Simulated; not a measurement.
**PH₄ (doublet): correlated methods under varied settings at distance P1–H3 = 3.774 Å**

What do other methods and options give for PH₄ (doublet) at this geometry, and how long do they take?

Method: the settings change from run to run; program: unnamed code, Gaussian basis.

21 further runs of the same task are left out: 17 that didn't finish, 4 set aside as unsound or not needed.

### Step 1. The system

The geometry derives from a PBE0/def2-TZVP stationary point (not a proven minimum). One bond is set to the value named and the two fragments are kept rigid.

5 atoms, charge 0, spin multiplicity 2.

Atoms are counted from 1 here; the program's logs count them from 0.

Bond lengths: P1–H2 1.519 Å, P1–H4 1.410 Å, P1–H5 1.519 Å. Angles: H2–P1–H4 92.8°, H2–P1–H5 171.2°, H4–P1–H5 92.8°.

### Step 2. CCSD on ROHF/6-31G

Contents of in.yaml:

```yaml
crystal:
  periodic: [false, false, false]
  atoms:
    - {symbol: P, position_ang: [0.089484, -0.052064, 0.000000]}
    - {symbol: H, position_ang: [0.205434, -0.052064, -1.514668]}
    - {symbol: H, position_ang: [-2.341903, 2.834358, 0.000000]}
    - {symbol: H, position_ang: [-0.818773, -1.130302, 0.000000]}
    - {symbol: H, position_ang: [0.205434, -0.052064, 1.514668]}
basis:
  gaussian: {orbitals: 6-31G, fitting: {mean_field: def2-universal-jkfit}}
magnetization: {spin_polarized: false, initial_magnetization: 1}
correlation: {method: ccsd, electrons: outside_noble_gas}
```

Started as:

```
$ dft run in.yaml --threads 1 --pin off --events-out ev --progress --plain --max-ram 2393MiB
```

The log of the run, shortened:

```text
Functional definition: HF
  name "HF"
  cite "Fock, Z. Phys. 61, 126 (1930) doi:10.1007/BF01340294"
  parent pbe
[...]
200 factors; integrals over basis functions are off by at most 2.0e-1 eV
[...]
mean field -9327.68223479 eV, -342.7859995983 hartree, gradient 2.4e-6 eV, S^2 0.750000; 2 other end points of the search recorded, 0 dependent functions left out
[...]
5 core orbitals not correlated: weight in the atoms' cores, before any rotation towards them, 1.000 or more for the frozen orbitals, at most 0.000 for the correlated occupied ones
reference -9327.68223479 eV, -342.7859995983 hartree; 5, 4 occupied and 11, 12 virtual orbitals, 200 factors
second order -1.88023430 eV of doubles, -0.00043190 eV of singles
cycle   1  -2.31620386 eV  change   -4.4e-1 eV  update   6.1e-2
[...]
cycle  15  -2.56199440 eV  change   -7.3e-6 eV  update   4.9e-6
Total energy: -9330.24422918 eV, -342.8801511558 hartree
```

Wall time 0.39 s (1 thread of Intel Xeon Platinum 8488C, shared host).

From the report: correlation -2.5620 eV; T1 0.013; largest double amplitude 0.11.

### Step 3. CISD/6-31G*

in.yaml: that of step 2 with these lines changed.

```diff
@@ -9,4 +9,5 @@
 basis:
-  gaussian: {orbitals: 6-31G, fitting: {mean_field: def2-universal-jkfit}}
+  gaussian: {orbitals: "6-31G*"}
 magnetization: {spin_polarized: false, initial_magnetization: 1}
-correlation: {method: ccsd, electrons: outside_noble_gas}
+correlation: {active_space: {ras: {orbitals: [4, 1, 17], electrons: 9, max_holes: 2, max_particles: 2}, fixed_orbitals: true}}
+scf: {lower_state_search: off}
```

The command is unchanged.

The log of the run:

```text
Functional definition: HF
  name "HF"
  cite "Fock, Z. Phys. 61, 126 (1930) doi:10.1007/BF01340294"
  parent pbe
  exchange = exact_x
  correlation = 0
these checks for a lower state are left out or cut short: stability, starts, cluster_reference, orbital_swaps, neighbouring_geometries, increment
294 factors; integrals over basis functions are off by at most 9.7e-4 eV
mean field evaluation 1: about -9326.4621 eV, gradient 1.1e1 eV
mean field evaluation 2: about -9326.4788 eV, gradient 1.1e1 eV
mean field evaluation 4: about -9328.4942 eV, gradient 1.7e0 eV
mean field evaluation 8: about -9328.5190 eV, gradient 4.3e-1 eV
mean field evaluation 16: about -9328.5246 eV, gradient 2.7e-6 eV
mean field -9328.52464708 eV, -342.8169576790 hartree, gradient 2.7e-6 eV, S^2 0.750000; 0 other end points of the search recorded, 0 dependent functions left out
reference -9328.52464708 eV, -342.8169576790 hartree; 10, 9 occupied and 17, 18 virtual orbitals, 294 factors
state -9332.27688069 eV, -342.9548497210 hartree
Total energy: -9332.27688069 eV, -342.9548497210 hartree
Checks for a lower state left out: stability, starts, cluster_reference, orbital_swaps, neighbouring_geometries, increment
```

Run time: 0.39 s. Hardware: 1 thread of Intel Xeon Platinum 8488C, shared host.

From the report: 6,468 determinants.

### Step 4. HF/6-31++G**

in.yaml: that of step 3 with these lines changed.

```diff
@@ -9,5 +9,6 @@
 basis:
-  gaussian: {orbitals: "6-31G*"}
+  gaussian: {orbitals: "6-31++G**"}
 magnetization: {spin_polarized: false, initial_magnetization: 1}
-correlation: {active_space: {ras: {orbitals: [4, 1, 17], electrons: 9, max_holes: 2, max_particles: 2}, fixed_orbitals: true}}
-scf: {lower_state_search: off}
+hamiltonian: {xc: hf}
+accuracy: high
+output: {forces: true, orbitals: {seedname: orbitals}}
```

The command is unchanged.

The log of the run, shortened:

```text
Functional definition: HF
  name "HF"
  cite "Fock, Z. Phys. 61, 126 (1930) doi:10.1007/BF01340294"
  parent pbe
[...]
909 factors; integrals over basis functions are off by at most 4.1e-9 eV
[...]
mean field -9328.81039903 eV, -342.8274588696 hartree, gradient 1.5e-8 eV, S^2 0.750000; 0 other end points of the search recorded, 0 dependent functions left out
[...]
reference -9328.81039903 eV, -342.8274588696 hartree; 10, 9 occupied and 37, 38 virtual orbitals, 909 factors
Total energy: -9328.81039903 eV, -342.8274588696 hartree
Atom 0 at     0.089484    -0.052064     0.000000 Å, force    -3.765191    -1.348941    -0.000000 eV/Å
Atom 1 at     0.205434    -0.052064    -1.514668 Å, force     1.788124     0.477734     2.657521 eV/Å
Atom 2 at    -2.341903     2.834358     0.000000 Å, force    -0.019266     0.022006    -0.000000 eV/Å
Atom 3 at    -0.818773    -1.130302     0.000000 Å, force     0.208208     0.371467     0.000000 eV/Å
Atom 4 at     0.205434    -0.052064     1.514668 Å, force     1.788124     0.477734    -2.657521 eV/Å
Dipole moment:     0.156269    -0.021667    -0.000000 e Å
```

It took 0.66 s on 1 thread of Intel Xeon Platinum 8488C, shared host.

### Step 5. MRCISD+Q(3,6)/6-31G

in.yaml: that of step 4 with these lines changed.

```diff
@@ -9,6 +9,5 @@
 basis:
-  gaussian: {orbitals: "6-31++G**"}
+  gaussian: {orbitals: 6-31G}
 magnetization: {spin_polarized: false, initial_magnetization: 1}
-hamiltonian: {xc: hf}
+correlation: {method: fic_mrcisd_q, electrons: valence, active_space: {window: {electrons: 3, orbitals: 6}}}
 accuracy: high
-output: {forces: true, orbitals: {seedname: orbitals}}
```

Same command.

The log of the run, shortened:

```text
Functional definition: HF
  name "HF"
  cite "Fock, Z. Phys. 61, 126 (1930) doi:10.1007/BF01340294"
  parent pbe
[...]
454 factors; integrals over basis functions are off by at most 4.0e-9 eV
[...]
mean field -9327.68276146 eV, -342.7860189533 hartree, gradient 3.1e-8 eV, S^2 0.750000; 1 other end points of the search recorded, 0 dependent functions left out
reference -9327.68276146 eV, -342.7860189533 hartree; 10, 9 occupied and 11, 12 virtual orbitals, 454 factors
state -9328.33478252 eV, -342.8099802851 hartree
contracted CI cycle   1: correlation 0.00000000 eV, 0.0000000000 hartree, residual 8.82e0 eV
contracted CI cycle   2: correlation -1.70952674 eV, -0.0628239491 hartree, residual 2.12e0 eV
contracted CI cycle   3: correlation -1.84523425 eV, -0.0678111078 hartree, residual 7.30e-1 eV
contracted CI cycle   4: correlation -1.85915959 eV, -0.0683228546 hartree, residual 2.61e-1 eV
[...]
contracted CI cycle  13: correlation -1.99245891 eV, -0.0732215144 hartree, residual 2.04e-3 eV
contracted CI cycle  14: correlation -1.99245902 eV, -0.0732215183 hartree, residual 1.02e-3 eV
contracted CI cycle  15: correlation -1.99245904 eV, -0.0732215193 hartree, residual 3.99e-4 eV
contracted CI cycle  16: correlation -1.99245905 eV, -0.0732215194 hartree, residual 1.23e-4 eV
contracted CI cycle  17: correlation -1.99245905 eV, -0.0732215194 hartree, residual 3.87e-5 eV
contracted CI cycle  18: correlation -1.99245905 eV, -0.0732215194 hartree, residual 1.40e-5 eV
contracted CI cycle  19: correlation -1.99245905 eV, -0.0732215194 hartree, residual 5.54e-6 eV
state -9328.18988059 eV, -342.8046552377 hartree; corrected -9330.31399010 eV, -342.8827148223 hartree
state -9328.18988059 eV, -342.8046552377 hartree; corrected -9330.31399010 eV, -342.8827148223 hartree
WARN: the results are in doubt because another end's mean lies 0.145 eV lower, and its corrected mean 0.012 eV higher
Total energy: -9330.31399010 eV, -342.8827148223 hartree
In doubt: another end's mean lies 0.145 eV lower, and its corrected mean 0.012 eV higher
```

It took 1.8 s on 1 thread of Intel Xeon Platinum 8488C, shared host.

From the report: 55 determinants; active occupations 1.97, 1.00, 0.02, 0.00, 0.00, 0.00. Mind the lines of doubt at the end of the log.

### Step 6. CCSD(T) on ROHF/6-31G

in.yaml: that of step 5 with these lines changed.

```diff
@@ -11,3 +11,2 @@
 magnetization: {spin_polarized: false, initial_magnetization: 1}
-correlation: {method: fic_mrcisd_q, electrons: valence, active_space: {window: {electrons: 3, orbitals: 6}}}
-accuracy: high
+correlation: {method: ccsd_t, electrons: all}
```

The command is unchanged.

The log of the run, shortened:

```text
Functional definition: HF
  name "HF"
  cite "Fock, Z. Phys. 61, 126 (1930) doi:10.1007/BF01340294"
  parent pbe
[...]
269 factors; integrals over basis functions are off by at most 2.5e-4 eV
[...]
mean field -9327.68266246 eV, -342.7860153150 hartree, gradient 2.6e-6 eV, S^2 0.750000; 1 other end points of the search recorded, 0 dependent functions left out
[...]
reference -9327.68266246 eV, -342.7860153150 hartree; 10, 9 occupied and 11, 12 virtual orbitals, 269 factors
second order -1.97622552 eV of doubles, -0.00043463 eV of singles
cycle   1  -2.39921266 eV  change   -4.2e-1 eV  update   6.0e-2
[...]
cycle  14  -2.64409034 eV  change   -2.7e-6 eV  update   1.2e-5
perturbative correction -0.03693423 eV, -0.0013573080 hartree
Total energy: -9330.36368703 eV, -342.8845411509 hartree
```

It took 0.57 s on 1 thread of Intel Xeon Platinum 8488C, shared host.

From the report: correlation -2.6810 eV; T1 0.009; largest double amplitude 0.11.

### Step 7. MRCISD+Q(5,3)/6-31G

in.yaml: that of step 6 with these lines changed.

```diff
@@ -11,2 +11,2 @@
 magnetization: {spin_polarized: false, initial_magnetization: 1}
-correlation: {method: ccsd_t, electrons: all}
+correlation: {method: fic_mrcisd_q, electrons: all, active_space: {window: {electrons: 5, orbitals: 3}}}
```

Same command.

The log of the run, shortened:

```text
Functional definition: HF
  name "HF"
  cite "Fock, Z. Phys. 61, 126 (1930) doi:10.1007/BF01340294"
  parent pbe
[...]
269 factors; integrals over basis functions are off by at most 2.5e-4 eV
[...]
mean field -9327.68266246 eV, -342.7860153150 hartree, gradient 2.6e-6 eV, S^2 0.750000; 1 other end points of the search recorded, 0 dependent functions left out
reference -9327.68266246 eV, -342.7860153150 hartree; 10, 9 occupied and 11, 12 virtual orbitals, 269 factors
state -9327.68266246 eV, -342.7860153150 hartree
contracted CI cycle   1: correlation 0.00000000 eV, 0.0000000000 hartree, residual 1.15e1 eV
contracted CI cycle   2: correlation -2.37433269 eV, -0.0872551169 hartree, residual 2.86e0 eV
contracted CI cycle   3: correlation -2.51101263 eV, -0.0922780120 hartree, residual 1.01e0 eV
contracted CI cycle   4: correlation -2.52142498 eV, -0.0926606590 hartree, residual 2.95e-1 eV
contracted CI cycle   5: correlation -2.52345381 eV, -0.0927352170 hartree, residual 1.24e-1 eV
contracted CI cycle   6: correlation -2.52388007 eV, -0.0927508819 hartree, residual 6.81e-2 eV
contracted CI cycle   7: correlation -2.52396975 eV, -0.0927541775 hartree, residual 3.01e-2 eV
contracted CI cycle   8: correlation -2.52398769 eV, -0.0927548367 hartree, residual 1.28e-2 eV
contracted CI cycle   9: correlation -2.52399124 eV, -0.0927549673 hartree, residual 6.09e-3 eV
contracted CI cycle  10: correlation -2.52399190 eV, -0.0927549915 hartree, residual 2.58e-3 eV
contracted CI cycle  11: correlation -2.52399203 eV, -0.0927549962 hartree, residual 1.21e-3 eV
state -9327.68266246 eV, -342.7860153150 hartree; corrected -9330.39510129 eV, -342.8856956035 hartree
WARN: 2 active orbitals are nearly empty or full. The corrections depend on them more than the energy does, and are more stable in an active space without them
Total energy: -9330.39510129 eV, -342.8856956035 hartree
```

Wall time 0.36 s (1 thread of Intel Xeon Platinum 8488C, shared host).

From the report: 3 determinants; active occupations 2.00, 2.00, 1.00. 

### Step 8. BCCD(T) on ROHF/6-31G

in.yaml: that of step 7 with these lines changed.

```diff
@@ -11,2 +11,2 @@
 magnetization: {spin_polarized: false, initial_magnetization: 1}
-correlation: {method: fic_mrcisd_q, electrons: all, active_space: {window: {electrons: 5, orbitals: 3}}}
+correlation: {method: bccd_t, electrons: all}
```

Launched as before.

The log of the run, shortened:

```text
Functional definition: HF
  name "HF"
  cite "Fock, Z. Phys. 61, 126 (1930) doi:10.1007/BF01340294"
  parent pbe
[...]
269 factors; integrals over basis functions are off by at most 2.5e-4 eV
[...]
mean field -9327.68266246 eV, -342.7860153150 hartree, gradient 2.6e-6 eV, S^2 0.750000; 1 other end points of the search recorded, 0 dependent functions left out
[...]
reference -9327.68266246 eV, -342.7860153150 hartree; 10, 9 occupied and 11, 12 virtual orbitals, 269 factors
second order -1.97622552 eV of doubles, -0.00043463 eV of singles
cycle   1  -2.40280132 eV  change   -4.3e-1 eV  update   6.0e-2
[...]
cycle  14  -2.64350399 eV  change   -6.7e-6 eV  update   1.2e-5
perturbative correction -0.03720561 eV, -0.0013672808 hartree
Total energy: -9330.36337205 eV, -342.8845295755 hartree
```

It took 0.69 s on 1 thread of Intel Xeon Platinum 8488C, shared host.

From the report: correlation -2.6807 eV; largest double amplitude 0.11.

### Step 9. CCSDT on ROHF/6-31G*

in.yaml: that of step 8 with these lines changed.

```diff
@@ -9,4 +9,5 @@
 basis:
-  gaussian: {orbitals: 6-31G}
+  gaussian: {orbitals: "6-31G*"}
 magnetization: {spin_polarized: false, initial_magnetization: 1}
-correlation: {method: bccd_t, electrons: all}
+correlation: {method: ccsdt, electrons: outside_noble_gas, diis_vectors: 1}
+scf: {omitted_lower_state_checks: [cluster_reference]}
```

Same command.

The log of the run, shortened:

```text
Functional definition: HF
  name "HF"
  cite "Fock, Z. Phys. 61, 126 (1930) doi:10.1007/BF01340294"
  parent pbe
[...]
498 factors; integrals over basis functions are off by at most 1.5e-7 eV
[...]
mean field -9328.52466645 eV, -342.8169583908 hartree, gradient 2.7e-6 eV, S^2 0.750000; 2 other end points of the search recorded, 0 dependent functions left out
5 core orbitals not correlated: weight in the atoms' cores, before any rotation towards them, 1.000 or more for the frozen orbitals, at most 0.000 for the correlated occupied ones
reference -9328.52466645 eV, -342.8169583908 hartree; 5, 4 occupied and 17, 18 virtual orbitals, 498 factors
second order -3.15516338 eV of doubles, -0.00048143 eV of singles
cycle   1  -3.69725163 eV  change   -5.4e-1 eV  update   7.2e-2
[...]
cycle 119  -4.08878629 eV  change    5.2e-9 eV  update   1.1e-6
Total energy: -9332.61345273 eV, -342.9672185153 hartree
Checks for a lower state left out: cluster_reference
```

It took 4.7 s on 1 thread of Intel Xeon Platinum 8488C, shared host.

From the report: correlation -4.0888 eV; T1 0.012; largest double amplitude 0.11.

### Step 10. CCSD/6-31G

in.yaml: that of step 9 with these lines changed.

```diff
@@ -9,5 +9,5 @@
 basis:
-  gaussian: {orbitals: "6-31G*"}
-magnetization: {spin_polarized: false, initial_magnetization: 1}
-correlation: {method: ccsdt, electrons: outside_noble_gas, diis_vectors: 1}
-scf: {omitted_lower_state_checks: [cluster_reference]}
+  gaussian: {orbitals: 6-31G}
+magnetization: {spin_polarized: true, initial_magnetization: 1}
+hamiltonian: {xc: {name: PBE0}}
+correlation: {method: ccsd, electrons: all}
```

The command is unchanged.

The log of the run, shortened:

```text
Functional definition: PBE0
  name "PBE0"
  cite "Adamo & Barone, J. Chem. Phys. 110, 6158 (1999) doi:10.1063/1.478522"
  cite "Perdew, Burke & Ernzerhof, Phys. Rev. Lett. 77, 3865 (1996) doi:10.1103/PhysRevLett.77.3865"
  parent pbe
[...]
269 factors; integrals over basis functions are off by at most 2.5e-4 eV
[...]
mean field -9342.95885860 eV, -343.3474051687 hartree, gradient 8.8e-6 eV, S^2 0.751284; 3 other end points of the search recorded, 0 dependent functions left out
reference -9327.58618265 eV, -342.7824697476 hartree; 10, 9 occupied and 11, 12 virtual orbitals, 269 factors
second order -2.01136619 eV of doubles, -0.09090445 eV of singles
cycle   1  -2.50764274 eV  change   -4.1e-1 eV  update   6.0e-2
[...]
cycle  14  -2.74186615 eV  change    7.0e-6 eV  update   9.1e-6
Total energy: -9330.32804880 eV, -342.8832314701 hartree
```

It took 1 s on 1 thread of Intel Xeon Platinum 8488C, shared host.

From the report: ⟨S²⟩ of the determinant 0.751 (pure doublet: 0.75); correlation -2.7419 eV; T1 0.015; largest double amplitude 0.11. The orbitals are Kohn-Sham ones, so correlation energy and T1 don't compare with those on Hartree-Fock orbitals.

### Step 11. The runs in one table

Where basis and cores are those of an earlier FCI/6-31G run (-9330.2919 eV), and the state is the same kind, the miss against it is given. † marks a result that the program doubts.

| level | correlated | functions | energy (eV) | from FCI (meV) | time |
| --- | --- | --- | --- | --- | --- |
| CCSD on ROHF/6-31G | outside noble gas | 21 | -9330.2442 | 47.6 | 0.39 s |
| CISD/6-31G* | outside noble gas | 27 | -9332.2769 |  | 0.39 s |
| HF/6-31++G** |  | 47 | -9328.8104 |  | 0.66 s |
| MRCISD+Q(3,6)/6-31G † | valence | 21 | -9330.3140 |  | 1.8 s |
| CCSD(T) on ROHF/6-31G | all | 21 | -9330.3637 |  | 0.57 s |
| MRCISD+Q(5,3)/6-31G † | all | 21 | -9330.3951 |  | 0.36 s |
| BCCD(T) on ROHF/6-31G | all | 21 | -9330.3634 |  | 0.69 s |
| CCSDT on ROHF/6-31G* | outside noble gas | 27 | -9332.6135 |  | 4.7 s |
| CCSD/6-31G (on PBE0 orbitals) | all | 21 | -9330.3280 |  | 1 s |

### Step 12. Results

```
quantity                          value
    runs                              9
quickest  MRCISD+Q(5,3)/6-31G †, 0.36 s
 slowest    CCSDT on ROHF/6-31G*, 4.7 s
```

What this shows: Total energies in different bases, with other cores or another treatment of relativity can't be set against each other. CCSDT on ROHF/6-31G* took 13 times as long as MRCISD+Q(5,3)/6-31G †; the jobs differ in more than the method.
